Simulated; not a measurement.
TiPbO₃ (cubic perovskite): measured values beside static-lattice DFT from the program (plane waves, PAW), each functional on its own relaxed cell.

Basis and source of the measured values:
- a, V: 0 K or low temperature; 0 K; cubic phase extrapolated to 0 K; as given in D. I. Bilc, R. Orlando, R. Shaltaf et al., Physical Review B (2008), arXiv:0805.0753

```csv
quantity,measured,LDA,r²SCAN
a (Å),3.930,3.884,3.935
V (Å³/atom),12.14,11.72,12.19
```

Where the basis is not the static lattice, differences also hold thermal and zero-point effects, which the calculations leave out.

Not the usual ambient phase: TiPbO3, cubic perovskite. Unstable at this level: TiPbO3, cubic perovskite with LDA; TiPbO3, cubic perovskite with r²SCAN. All cells were relaxed under the symmetry of their starts (and spin orders); stability against distortions was not tested throughout. Rows with no word on spin ran without spin polarisation. Spin–orbit coupling is left out wherever it is not named.

Potentials: the later of the program's two PAW sets.

The program is a plane-wave DFT code.
